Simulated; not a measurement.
According to PBE (plane waves, PAW), C in the diamond structure (Fd-3m) relaxes to a = 3.572 Å. C has 4 nearest neighbours from 1.55 Å (tetrahedral).

It is gapped at this level: 4.13 eV (indirect). The valence maximum lies at Γ and the conduction minimum on the Γ–X line, 73 % of the way from Γ (6 equivalent valleys). The screened hybrid HSE06 puts the gap at 5.28 eV. Electrons at the band edge weigh 0.29, 0.29, 1.6 mₑ (principal values).

An equation-of-state fit gives a bulk modulus of 432 GPa.

Measured, for comparison: gap (eV) 5.48 [0 K or low temperature; as given in arXiv:1206.3780] against 4.13; HSE06 5.28; a (Å) 3.553 [static lattice; 0 K; as given in Daniel Mejia-Rodriguez, S. B. Trickey, Physical review. B. (2018), arXiv:1807.09216] against 3.572; B₀ (GPa) 455 [static lattice; 0 K; as given in Daniel Mejia-Rodriguez, S. B. Trickey, Physical review. B. (2018), arXiv:1807.09216] against 432. The calculation is for a static lattice.

The PBE relaxation kept the symmetry of its start. The volume moved by -26 % from the start of the relaxation.

Potentials: the later of the program's two PAW sets.
